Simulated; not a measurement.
**CH₂Al (quartet): correlated methods under varied settings at scale of all distances = 1.492**

Aim: run CH₂Al (quartet) at one geometry under a spread of methods and options, and see what each costs and gives.

Computed with an electronic-structure code, Gaussian basis. Level: the settings change from run to run.

14 further runs of the same task are left out: 12 that didn't finish, 2 set aside as unsound or not needed.

## (1) The geometry

The geometry derives from a PBE0/def2-TZVP stationary point (not a proven minimum). All distances are scaled together.

4 atoms, charge 0, spin multiplicity 4.

Atoms are counted from 1 here; the program's logs count them from 0.

No contacts short enough for the rule that draws bonds.

## (2) MRCISD+Q(3,4)/6-31G*

File in.yaml:

```yaml
crystal:
  periodic: [false, false, false]
  atoms:
    - {symbol: Al, position_ang: [0.000000, 0.000000, 0.787232]}
    - {symbol: C, position_ang: [0.000000, 0.000000, -2.084664]}
    - {symbol: H, position_ang: [0.000000, 2.087305, 1.883814]}
    - {symbol: H, position_ang: [0.000000, -2.087305, 1.883814]}
basis:
  gaussian: {orbitals: "6-31G*"}
magnetization: {spin_polarized: false, initial_magnetization: 3}
hamiltonian: {pseudopotentials: {relativity: none}}
correlation: {method: fic_mrcisd_q, electrons: outside_noble_gas, active_space: {window: {electrons: 3, orbitals: 4}}}
scf: {lower_state_search: off}
```

Launch:

```
> dft run in.yaml --threads 1 --pin off --events-out ev --progress --plain --max-ram 2393MiB
```

Log, shortened:

```text
Functional definition: HF
  name "HF"
  cite "Fock, Z. Phys. 61, 126 (1930) doi:10.1007/BF01340294"
  parent pbe
[...]
371 factors; integrals over basis functions are off by at most 4.3e-4 eV
[...]
mean field -7634.62992398 eV, -280.5674747683 hartree, gradient 1.1e-6 eV, S^2 3.750000; 0 other end points of the search recorded, 0 dependent functions left out
reference -7634.62992398 eV, -280.5674747683 hartree; 12, 9 occupied and 26, 29 virtual orbitals, 371 factors
state -7634.62992398 eV, -280.5674747683 hartree
contracted CI cycle   1: correlation 0.00000000 eV, 0.0000000000 hartree, residual 1.41e1 eV
contracted CI cycle   2: correlation -3.97998851 eV, -0.1462618801 hartree, residual 2.70e0 eV
contracted CI cycle   3: correlation -4.21799460 eV, -0.1550084425 hartree, residual 9.96e-1 eV
contracted CI cycle   4: correlation -4.24257450 eV, -0.1559117370 hartree, residual 3.60e-1 eV
contracted CI cycle   5: correlation -4.24659359 eV, -0.1560594358 hartree, residual 1.99e-1 eV
contracted CI cycle   6: correlation -4.24804836 eV, -0.1561128979 hartree, residual 1.06e-1 eV
contracted CI cycle   7: correlation -4.24836267 eV, -0.1561244484 hartree, residual 4.47e-2 eV
contracted CI cycle   8: correlation -4.24841870 eV, -0.1561265074 hartree, residual 1.96e-2 eV
contracted CI cycle   9: correlation -4.24843113 eV, -0.1561269644 hartree, residual 8.62e-3 eV
contracted CI cycle  10: correlation -4.24843323 eV, -0.1561270416 hartree, residual 3.83e-3 eV
contracted CI cycle  11: correlation -4.24843361 eV, -0.1561270554 hartree, residual 1.54e-3 eV
contracted CI cycle  12: correlation -4.24843367 eV, -0.1561270576 hartree, residual 5.98e-4 eV
contracted CI cycle  13: correlation -4.24843368 eV, -0.1561270580 hartree, residual 2.42e-4 eV
state -7634.62992398 eV, -280.5674747683 hartree; corrected -7639.58301149 eV, -280.7494973770 hartree
WARN: 1 active orbitals are nearly empty or full. The corrections depend on them more than the energy does, and are more stable in an active space without them
Total energy: -7639.58301149 eV, -280.7494973770 hartree
Checks for a lower state left out: stability, starts, cluster_reference, orbital_swaps, neighbouring_geometries, increment
```

It took 3.2 s on 1 thread of Intel Xeon at 2.50GHz, shared host.

From the report: 2 determinants; active occupations 1.00, 1.00, 1.00, 0.00. The report marks this result as in doubt.

## (3) CISD/def2-SVPD

File in.yaml:

```yaml
crystal:
  periodic: [false, false, false]
  atoms:
    - {symbol: Al, position_ang: [0.000000, 0.000000, 0.787232]}
    - {symbol: C, position_ang: [0.000000, 0.000000, -2.084664]}
    - {symbol: H, position_ang: [0.000000, 2.087305, 1.883814]}
    - {symbol: H, position_ang: [0.000000, -2.087305, 1.883814]}
basis:
  gaussian: {orbitals: def2-SVPD}
magnetization: {spin_polarized: false, initial_magnetization: 3}
correlation: {active_space: {ras: {orbitals: [3, 3, 48], electrons: 9, max_holes: 2, max_particles: 2}, fixed_orbitals: true}}
output: {forces: true}
```

The command is unchanged.

Log, shortened:

```text
Functional definition: HF
  name "HF"
  cite "Fock, Z. Phys. 61, 126 (1930) doi:10.1007/BF01340294"
  parent pbe
[...]
572 factors; integrals over basis functions are off by at most 5.9e-4 eV
[...]
mean field -7632.10958307 eV, -280.4748539483 hartree, gradient 1.6e-6 eV, S^2 3.750000; 15 other end points of the search recorded, 0 dependent functions left out
reference -7632.10958307 eV, -280.4748539483 hartree; 12, 9 occupied and 48, 51 virtual orbitals, 572 factors
state -7636.89491954 eV, -280.6507118199 hartree
[...]
Total energy: -7636.89491954 eV, -280.6507118199 hartree
Atom 0 at     0.000000     0.000000     0.787232 Å, force     0.000000     0.000000     0.813273 eV/Å
Atom 1 at     0.000000     0.000000    -2.084664 Å, force    -0.000000    -0.000000     1.465290 eV/Å
Atom 2 at     0.000000     2.087305     1.883814 Å, force    -0.000000    -2.196754    -1.139281 eV/Å
Atom 3 at     0.000000    -2.087305     1.883814 Å, force    -0.000000     2.196754    -1.139281 eV/Å
Dipole moment:     0.000000    -0.000000     0.220816 e Å
```

Wall time 100 s (1 thread of Intel Xeon at 2.50GHz, shared host); peak memory 0.38 GiB.

From the report: 72,159 determinants.

## (4) HF/STO-3G

File in.yaml:

```yaml
crystal:
  periodic: [false, false, false]
  atoms:
    - {symbol: Al, position_ang: [0.000000, 0.000000, 0.787232]}
    - {symbol: C, position_ang: [0.000000, 0.000000, -2.084664]}
    - {symbol: H, position_ang: [0.000000, 2.087305, 1.883814]}
    - {symbol: H, position_ang: [0.000000, -2.087305, 1.883814]}
basis:
  gaussian: {orbitals: STO-3G}
magnetization: {spin_polarized: false, initial_magnetization: 3}
hamiltonian: {xc: hf, pseudopotentials: {relativity: scalar}}
output: {orbitals: {seedname: orbitals}}
```

Launched as before.

Log, shortened:

```text
Functional definition: HF
  name "HF"
  cite "Fock, Z. Phys. 61, 126 (1930) doi:10.1007/BF01340294"
  parent pbe
[...]
177 factors; integrals over basis functions are off by at most 5.7e-5 eV
[...]
mean field -7548.65354039 eV, -277.4079009481 hartree, gradient 6.7e-6 eV, S^2 3.750000; 7 other end points of the search recorded, 0 dependent functions left out
reference -7548.65354039 eV, -277.4079009481 hartree; 12, 9 occupied and 4, 7 virtual orbitals, 177 factors
Total energy: -7548.65354039 eV, -277.4079009481 hartree
Relativity: scalar
```

Run time: 1.8 s. Hardware: 1 thread of Intel Xeon at 2.50GHz, shared host.

## (5) MRCISD+Q(7,6)/6-31G

Changes to in.yaml since step 4:

```diff
@@ -8,5 +8,5 @@
 basis:
-  gaussian: {orbitals: STO-3G}
+  gaussian: {orbitals: 6-31G, fitting: {mean_field: def2-universal-jkfit}}
 magnetization: {spin_polarized: false, initial_magnetization: 3}
-hamiltonian: {xc: hf, pseudopotentials: {relativity: scalar}}
-output: {orbitals: {seedname: orbitals}}
+correlation: {method: fic_mrcisd_q, electrons: all, active_space: {window: {electrons: 7, orbitals: 6}, states: [{multiplicity: 4, weights: [0.5, 1, 0.5, 1]}]}}
+scf: {lower_state_search: off}
```

The command is unchanged.

Log, shortened:

```text
Functional definition: HF
  name "HF"
  cite "Fock, Z. Phys. 61, 126 (1930) doi:10.1007/BF01340294"
  parent pbe
[...]
239 factors; integrals over basis functions are off by at most 1.4e-1 eV
[...]
mean field -7634.37762911 eV, -280.5582031028 hartree, gradient 6.0e-6 eV, S^2 3.750000; 0 other end points of the search recorded, 0 dependent functions left out
reference -7634.37762911 eV, -280.5582031028 hartree; 12, 9 occupied and 14, 17 virtual orbitals, 239 factors
state -7634.90067078 eV, -280.5774245297 hartree
state -7633.64382296 eV, -280.5312362243 hartree
state -7632.44210593 eV, -280.4870739378 hartree
state -7632.17073463 eV, -280.4771012264 hartree
contracted CI cycle   1: correlation 0.00000000 eV, 0.0000000000 hartree, residual 1.09e1 eV
contracted CI cycle   2: correlation -2.63893623 eV, -0.0969791175 hartree, residual 2.99e0 eV
[...]
contracted CI cycle   8: correlation -3.25272859 eV, -0.1195355709 hartree, residual 9.26e-2 eV
contracted CI cycle   9: correlation -3.25310672 eV, -0.1195494668 hartree, residual 5.96e-2 eV
contracted CI cycle  10: correlation -3.25325369 eV, -0.1195548680 hartree, residual 3.71e-2 eV
contracted CI cycle  11: correlation -3.25330580 eV, -0.1195567829 hartree, residual 1.94e-2 eV
contracted CI cycle  12: correlation -3.25331984 eV, -0.1195572991 hartree, residual 1.13e-2 eV
contracted CI cycle  13: correlation -3.25332436 eV, -0.1195574652 hartree, residual 5.55e-3 eV
contracted CI cycle  14: correlation -3.25332537 eV, -0.1195575021 hartree, residual 2.67e-3 eV
contracted CI cycle  15: correlation -3.25332561 eV, -0.1195575109 hartree, residual 1.40e-3 eV
state -7632.17073463 eV, -280.4771012264 hartree; corrected -7636.19579539 eV, -280.6250194810 hartree
Total energy: -7636.77732113 eV, -280.6463901579 hartree
Checks for a lower state left out: stability, starts, cluster_reference, orbital_swaps, neighbouring_geometries, increment
```

Run time: 16 s. Hardware: 1 thread of Intel Xeon at 2.50GHz, shared host.

From the report: 55 determinants; active occupations (of the averaged states) 1.98, 1.35, 1.08, 1.00, 0.99, 0.61.

## (6) NEVPT2(5,5)/6-31G

File in.yaml:

```yaml
crystal:
  periodic: [false, false, false]
  atoms:
    - {symbol: Al, position_ang: [0.000000, 0.000000, 0.787232]}
    - {symbol: C, position_ang: [0.000000, 0.000000, -2.084664]}
    - {symbol: H, position_ang: [0.000000, 2.087305, 1.883814]}
    - {symbol: H, position_ang: [0.000000, -2.087305, 1.883814]}
basis:
  gaussian: {orbitals: 6-31G}
magnetization: {spin_polarized: false, initial_magnetization: 3}
correlation: {method: sc_nevpt2, electrons: outside_noble_gas, active_space: {window: {electrons: 5, orbitals: 5}, states: [{multiplicity: 4, weights: [1, 0.5, 0.5]}, {multiplicity: 6, weights: [1]}]}}
```

The command is unchanged.

Log, shortened:

```text
Functional definition: HF
  name "HF"
  cite "Fock, Z. Phys. 61, 126 (1930) doi:10.1007/BF01340294"
  parent pbe
[...]
555 factors; integrals over basis functions are off by at most 8.8e-8 eV
[...]
mean field -7634.37789135 eV, -280.5582127401 hartree, gradient 2.4e-6 eV, S^2 3.750000; 15 other end points of the search recorded, 0 dependent functions left out
reference -7634.37789135 eV, -280.5582127401 hartree; 12, 9 occupied and 14, 17 virtual orbitals, 555 factors
state -7634.65724488 eV, -280.5684787927 hartree
state -7633.96152035 eV, -280.5429113879 hartree
state -7632.49353142 eV, -280.4889637898 hartree
state -7634.65724488 eV, -280.5684787927 hartree; corrected -7636.61905675 eV, -280.6405740494 hartree
state -7633.96152035 eV, -280.5429113879 hartree; corrected -7635.71936333 eV, -280.6075109258 hartree
state -7632.49353142 eV, -280.4889637898 hartree; corrected -7634.42143946 eV, -280.5598131033 hartree
state -7633.51816183 eV, -280.5266182630 hartree
state -7633.51816183 eV, -280.5266182630 hartree; corrected -7635.16276437 eV, -280.5870562915 hartree
Total energy: -7635.61740751 eV, -280.6037641185 hartree
```

Wall time 15 s (1 thread of Intel Xeon at 2.50GHz, shared host).

From the report: 8 determinants; active occupations (of the averaged states) 1.19, 1.11, 1.00, 1.00, 0.70.

## (7) MRCISD+Q(relaxed)(5,5)/6-31G

File in.yaml:

```yaml
crystal:
  periodic: [false, false, false]
  atoms:
    - {symbol: Al, position_ang: [0.000000, 0.000000, 0.787232]}
    - {symbol: C, position_ang: [0.000000, 0.000000, -2.084664]}
    - {symbol: H, position_ang: [0.000000, 2.087305, 1.883814]}
    - {symbol: H, position_ang: [0.000000, -2.087305, 1.883814]}
basis:
  gaussian: {orbitals: 6-31G}
magnetization: {spin_polarized: false, initial_magnetization: 3}
correlation: {method: fic_mrcisd_q_relaxed, electrons: outside_noble_gas, active_space: {window: {electrons: 5, orbitals: 5}, states: [{multiplicity: 4, weights: [0.5, 0.5, 1]}, {multiplicity: 6, weights: [1]}], root: 1}}
scf: {lower_state_search: off}
```

Same command.

Log, shortened:

```text
Functional definition: HF
  name "HF"
  cite "Fock, Z. Phys. 61, 126 (1930) doi:10.1007/BF01340294"
  parent pbe
[...]
555 factors; integrals over basis functions are off by at most 8.8e-8 eV
[...]
mean field -7634.37789135 eV, -280.5582127401 hartree, gradient 2.4e-6 eV, S^2 3.750000; 0 other end points of the search recorded, 0 dependent functions left out
reference -7634.37789135 eV, -280.5582127401 hartree; 12, 9 occupied and 14, 17 virtual orbitals, 555 factors
state -7634.49279880 eV, -280.5624355110 hartree
state -7633.98281333 eV, -280.5436938906 hartree
state -7632.69570663 eV, -280.4963935916 hartree
contracted CI cycle   1: correlation 0.00000000 eV, 0.0000000000 hartree, residual 9.08e0 eV
contracted CI cycle   2: correlation -2.56702536 eV, -0.0943364420 hartree, residual 2.81e0 eV
[...]
contracted CI cycle   8: correlation -2.50647451 eV, -0.0921112393 hartree, residual 9.80e-2 eV
contracted CI cycle   9: correlation -2.50687579 eV, -0.0921259859 hartree, residual 5.43e-2 eV
contracted CI cycle  10: correlation -2.50697420 eV, -0.0921296026 hartree, residual 2.71e-2 eV
contracted CI cycle  11: correlation -2.50699773 eV, -0.0921304671 hartree, residual 1.43e-2 eV
contracted CI cycle  12: correlation -2.50700439 eV, -0.0921307121 hartree, residual 6.94e-3 eV
contracted CI cycle  13: correlation -2.50700590 eV, -0.0921307674 hartree, residual 2.89e-3 eV
contracted CI cycle  14: correlation -2.50700625 eV, -0.0921307804 hartree, residual 1.74e-3 eV
contracted CI cycle  15: correlation -2.50700637 eV, -0.0921307846 hartree, residual 9.67e-4 eV
state -7633.48330814 eV, -280.5253374132 hartree; corrected -7636.49006309 eV, -280.6358336197 hartree
Total energy: -7636.99266989 eV, -280.6543040788 hartree
Checks for a lower state left out: stability, starts, cluster_reference, orbital_swaps, neighbouring_geometries, increment
```

Wall time 19 s (1 thread of Intel Xeon at 2.50GHz, shared host).

From the report: 8 determinants; active occupations (of the averaged states) 1.12, 1.09, 1.00, 1.00, 0.79.

## (8) CCSDT(Q) on ROHF/6-31G

File in.yaml:

```yaml
crystal:
  periodic: [false, false, false]
  atoms:
    - {symbol: Al, position_ang: [0.000000, 0.000000, 0.787232]}
    - {symbol: C, position_ang: [0.000000, 0.000000, -2.084664]}
    - {symbol: H, position_ang: [0.000000, 2.087305, 1.883814]}
    - {symbol: H, position_ang: [0.000000, -2.087305, 1.883814]}
basis:
  gaussian: {orbitals: 6-31G, point_charges: [{charge: -1.00, position_ang: [3.715, 0.939, 0.604]}]}
magnetization: {spin_polarized: false, initial_magnetization: 3}
correlation: {method: ccsdt_q, electrons: outside_noble_gas}
accuracy: high
scf: {omitted_lower_state_checks: [cluster_reference]}
output: {forces: true}
```

Launched as before.

Log, shortened:

```text
Functional definition: HF
  name "HF"
  cite "Fock, Z. Phys. 61, 126 (1930) doi:10.1007/BF01340294"
  parent pbe
[...]
581 factors; integrals over basis functions are off by at most 5.5e-9 eV
[...]
mean field -7634.94686152 eV, -280.5791220081 hartree, gradient 1.9e-8 eV, S^2 3.750000; 10 other end points of the search recorded, 0 dependent functions left out
6 core orbitals not correlated: weight in the atoms' cores, before any rotation towards them, 1.000 or more for the frozen orbitals, at most 0.000 for the correlated occupied ones
reference -7634.94686152 eV, -280.5791220081 hartree; 6, 3 occupied and 14, 17 virtual orbitals, 581 factors
second order -2.07478616 eV of doubles, -0.07950097 eV of singles
cycle   1  -2.84560991 eV  change   -6.9e-1 eV  update   1.2e-1
[...]
cycle  56  -3.68991184 eV  change  -2.1e-10 eV  update   1.1e-9
perturbative correction -0.00889008 eV, -0.0003267045 hartree
[...]
Total energy: -7638.64566345 eV, -280.7150504716 hartree
Atom 0 at     0.000000     0.000000     0.787232 Å, force     0.733696     0.173522     0.060921 eV/Å
Atom 1 at     0.000000     0.000000    -2.084664 Å, force    -0.143028    -0.036713     1.411572 eV/Å
Atom 2 at     0.000000     2.087305     1.883814 Å, force    -0.140185    -1.501292    -0.754137 eV/Å
Atom 3 at     0.000000    -2.087305     1.883814 Å, force    -0.062436     1.506249    -0.788255 eV/Å
Dipole moment:     0.241579     0.122620     0.334529 e Å
Checks for a lower state left out: cluster_reference
```

Run time: 66 s. Hardware: 1 thread of Intel Xeon at 2.50GHz, shared host; peak memory 0.28 GiB.

From the report: correlation -3.6988 eV; T1 0.060; largest double amplitude 0.22.

## (9) MRCISD+Q(relaxed)(3,7)/6-31G

File in.yaml:

```yaml
crystal:
  periodic: [false, false, false]
  atoms:
    - {symbol: Al, position_ang: [0.000000, 0.000000, 0.787232]}
    - {symbol: C, position_ang: [0.000000, 0.000000, -2.084664]}
    - {symbol: H, position_ang: [0.000000, 2.087305, 1.883814]}
    - {symbol: H, position_ang: [0.000000, -2.087305, 1.883814]}
basis:
  gaussian: {orbitals: 6-31G}
magnetization: {spin_polarized: false, initial_magnetization: 3}
correlation: {method: fic_mrcisd_q_relaxed, electrons: all, active_space: {window: {electrons: 3, orbitals: 7}}}
```

Launched as before.

Log, shortened:

```text
Functional definition: HF
  name "HF"
  cite "Fock, Z. Phys. 61, 126 (1930) doi:10.1007/BF01340294"
  parent pbe
[...]
329 factors; integrals over basis functions are off by at most 1.6e-4 eV
[...]
mean field -7634.37784295 eV, -280.5582109614 hartree, gradient 2.4e-6 eV, S^2 3.750000; 17 other end points of the search recorded, 0 dependent functions left out
reference -7634.37784295 eV, -280.5582109614 hartree; 12, 9 occupied and 14, 17 virtual orbitals, 329 factors
state -7634.63933741 eV, -280.5678207053 hartree
contracted CI cycle   1: correlation -0.00000000 eV, -0.0000000000 hartree, residual 1.08e1 eV
contracted CI cycle   2: correlation -2.71901801 eV, -0.0999220689 hartree, residual 3.70e0 eV
contracted CI cycle   3: correlation -3.06792036 eV, -0.1127439938 hartree, residual 1.44e0 eV
[...]
contracted CI cycle   8: correlation -2.97741774 eV, -0.1094180836 hartree, residual 1.02e-1 eV
contracted CI cycle   9: correlation -2.97772363 eV, -0.1094293249 hartree, residual 5.08e-2 eV
contracted CI cycle  10: correlation -2.97780819 eV, -0.1094324327 hartree, residual 2.60e-2 eV
contracted CI cycle  11: correlation -2.97783010 eV, -0.1094332378 hartree, residual 1.41e-2 eV
contracted CI cycle  12: correlation -2.97783543 eV, -0.1094334337 hartree, residual 6.50e-3 eV
contracted CI cycle  13: correlation -2.97783659 eV, -0.1094334764 hartree, residual 3.35e-3 eV
contracted CI cycle  14: correlation -2.97783688 eV, -0.1094334868 hartree, residual 1.55e-3 eV
contracted CI cycle  15: correlation -2.97783694 eV, -0.1094334892 hartree, residual 8.14e-4 eV
state -7634.48807445 eV, -280.5622618943 hartree; corrected -7638.07496247 eV, -280.6940775975 hartree
state -7634.63933741 eV, -280.5678207053 hartree; corrected -7638.30529518 eV, -280.7025421684 hartree
Total energy: -7638.30529518 eV, -280.7025421684 hartree
```

It took 20 s on 1 thread of Intel Xeon at 2.50GHz, shared host.

From the report: 12 determinants; active occupations 0.99, 0.99, 0.99, 0.01, 0.01, 0.01, 0.00.

## (10) All runs side by side

 † marks a result that the program doubts.

| level | correlated | functions | energy (eV) | time |
| --- | --- | --- | --- | --- |
| MRCISD+Q(3,4)/6-31G* † | outside noble gas | 38 | -7639.5830 | 3.2 s |
| CISD/def2-SVPD | outside noble gas | 60 | -7636.8949 | 100 s |
| HF/STO-3G (relativity set) |  | 16 | -7548.6535 | 1.8 s |
| MRCISD+Q(7,6)/6-31G (mean of several states) | all | 26 | -7636.7773 | 16 s |
| NEVPT2(5,5)/6-31G (mean of several states) | outside noble gas | 26 | -7635.6174 | 15 s |
| MRCISD+Q(relaxed)(5,5)/6-31G (excited root 1 of an average) | outside noble gas | 26 | -7636.9927 | 19 s |
| CCSDT(Q) on ROHF/6-31G (beside a point charge) | outside noble gas | 26 | -7638.6457 | 66 s |
| MRCISD+Q(relaxed)(3,7)/6-31G | all | 26 | -7638.3053 | 20 s |

## (11) Results

| quantity | value |
| --- | --- |
| runs | 8 |
| quickest | HF/STO-3G (relativity set), 1.8 s |
| slowest | CISD/def2-SVPD, 100 s |

In words: Total energies in different bases, with other cores or another treatment of relativity can't be set against each other. CISD/def2-SVPD took 54 times as long as HF/STO-3G (relativity set); the jobs differ in more than the method.
